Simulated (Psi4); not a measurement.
**HNO (nitroxyl): B3LYP/6-31G(d) (spherical functions)**

Aim: the energy change on altering one bond length of HNO (nitroxyl) at B3LYP/6-31G* (spherical functions), from 2 runs. 

The calculation is run with Psi4 1.11.

2 further runs of the same task are left out: 2 set aside as unsound or not needed.

**Experimental background.**

From NIST CCCBDB, for the gas: dipole moment 1.67 D.

The results are compared with them further down.

## (1) Starting point

HNO has 3 atoms, charge 0, and is taken as a singlet. SMILES: `N=O`. The coordinates come from a PBE0-D4/def2-TZVP relaxation.

Bond lengths: N1–O2 1.190 Å, N1–H3 1.063 Å. Angles: O2–N1–H3 108.9°.

## (2) A single-point energy at B3LYP/6-31G(d) (spherical functions)

The input, job.inp:

```
memory 1600 mb

molecule m {
  N     -0.53611530     0.59108743    -0.22140031
  O      1.42731014     0.75059922     0.86265998
  H     -0.89119484    -1.34166775    -0.64127856
  units au
  symmetry c1
}

set {
  basis                6-31G*
  puream               true
  e_convergence        1e-09
  d_convergence        1e-08
  scf_type             pk
  dft_radial_points    99
  dft_spherical_points 590
}

e_tot, wfn = energy("b3lyp", return_wfn=True)
oeprop(wfn, "DIPOLE", "WIBERG_LOWDIN_INDICES", "MAYER_INDICES")
```

On the command line:

```sh
$ psi4 -i job.inp -o job.out -n 1
```

job.out (excerpt; [...] marks lines left out):

```text
[...]
  Running in c1 symmetry.
[...]
  Nuclear repulsion =   30.697191757255840
[...]
  Multiplicity = 1
[...]
  Nalpha       = 8
  Nbeta        = 8
[...]
    Number of basis functions: 30
[...]
   @RKS iter   1:  -130.41671275390226   -2.64378e-01   1.07796e-02 DIIS/ADIIS
[...]
   @RKS iter  10:  -130.46451676878968   -6.25278e-13   2.03988e-09 DIIS
[...]
    Orbital Energies [Eh]
    ---------------------
    Doubly Occupied:
       1A    -19.229245     2A    -14.457384     3A     -1.188431
       4A     -0.723272     5A     -0.534372     6A     -0.467346
       7A     -0.452524     8A     -0.238038
[...]
  @RKS Final Energy:  -130.46451676878968
   => Energetics <=
    Nuclear Repulsion Energy =             30.6971917572558404
    One-Electron Energy =                -238.5756043875569503
    Two-Electron Energy =                  90.1703324421796140
    DFT Exchange-Correlation Energy =     -12.7564365806681863
    Empirical Dispersion Energy =           0.0000000000000000
    VV10 Nonlocal Energy =                  0.0000000000000000
    Total Energy =                       -130.4645167687896787
[...]
 Multipole Moments:
 ------------------------------------------------------------------------------------
     Multipole            Electronic (a.u.)      Nuclear  (a.u.)        Total (a.u.)
 ------------------------------------------------------------------------------------
 L = 1.  Multiply by 2.5417464519 to convert [e a0] to [Debye]
 Dipole X            :          0.5225030           -0.8153048           -0.2928018
 Dipole Y            :          0.4070385           -0.9732402           -0.5662017
 Dipole Z            :         -0.0000000            0.0000000           -0.0000000
 Magnitude           :                                                    0.6374302
[...]
```

It took 2.5 s on 1 thread of Intel Xeon 6975P-C (Granite Rapids), shared host; peak memory 0.35 GiB.

## (3) The distorted shape

The input, input.in:

```
memory 1600 MB

molecule geom {
  0 1
  N     -0.42958010     1.17097257    -0.09542361
  O      1.53384534     1.33048435     0.98863668
  H     -0.89119484    -1.34166775    -0.64127856
  units au
  symmetry c1
}

set {
  basis                6-31G*
  puream               true
  e_convergence        1e-09
  d_convergence        1e-08
  scf_type             pk
  dft_radial_points    99
  dft_spherical_points 590
}

e, wfn = energy('b3lyp', return_wfn=True)
print_variables()
```

On the command line:

```sh
$ psi4 -i input.in -o input.out -n 1
```

input.out (excerpt; [...] marks lines left out):

```text
[...]
  Running in c1 symmetry.
[...]
  Nuclear repulsion =   29.605711818448846
[...]
  Multiplicity = 1
[...]
  Nalpha       = 8
  Nbeta        = 8
[...]
    Number of basis functions: 30
[...]
   @RKS iter   1:  -130.38846433302018   -3.61456e-01   1.11561e-02 ADIIS/DIIS
[...]
   @RKS iter  11:  -130.44189270958293   -5.68434e-14   2.07945e-09 DIIS
[...]
    Orbital Energies [Eh]
    ---------------------
    Doubly Occupied:
       1A    -19.257540     2A    -14.499030     3A     -1.205291
       4A     -0.689021     5A     -0.521807     6A     -0.484136
       7A     -0.470803     8A     -0.249185
[...]
  @RKS Final Energy:  -130.44189270958293
   => Energetics <=
    Nuclear Repulsion Energy =             29.6057118184488459
    One-Electron Energy =                -236.2366664533875849
    Two-Electron Energy =                  88.8558224586359984
    DFT Exchange-Correlation Energy =     -12.6667605332801703
    Empirical Dispersion Energy =           0.0000000000000000
    VV10 Nonlocal Energy =                  0.0000000000000000
    Total Energy =                       -130.4418927095829304
[...]
 Multipole Moments:
 ------------------------------------------------------------------------------------
     Multipole            Electronic (a.u.)      Nuclear  (a.u.)        Total (a.u.)
 ------------------------------------------------------------------------------------
 L = 1.  Multiply by 2.5417464519 to convert [e a0] to [Debye]
 Dipole X            :          0.7751452           -0.8890788           -0.1139336
 Dipole Y            :          1.0070801           -1.2530263           -0.2459461
 Dipole Z            :         -0.0000000            0.0000000           -0.0000000
 Magnitude           :                                                    0.2710542
[...]
```

Wall time 2.6 s (1 thread of Intel Xeon 6975P-C (Granite Rapids), shared host); peak memory 0.35 GiB.

## (4) What came out

Level: B3LYP/6-31G* (spherical functions).

```
                                                         quantity          value
                                        first shape: total energy  -130.46452 Eh
                                       first shape: dipole moment         1.62 D
                                         first shape: HOMO energy       -6.48 eV
                                         first shape: LUMO energy       -2.69 eV
                                       first shape: HOMO–LUMO gap        3.78 eV
                                    distorted shape: total energy  -130.44189 Eh
                                   distorted shape: dipole moment         0.69 D
                                     distorted shape: HOMO energy       -6.78 eV
                                     distorted shape: LUMO energy       -3.05 eV
                                   distorted shape: HOMO–LUMO gap        3.73 eV
energy change with the N1–H3 bond stretched from 1.063 to 1.382 Å       0.616 eV
```

What this shows: With the N1–H3 bond stretched from 1.063 to 1.382 Å the energy rises by 0.62 eV (59.4 kJ/mol). The first shape isn't relaxed at this level, so the change isn't measured from a minimum. The measured dipole moment is 1.67 D (NIST CCCBDB); the computed value is 0.05 D (3.0 %) too low.
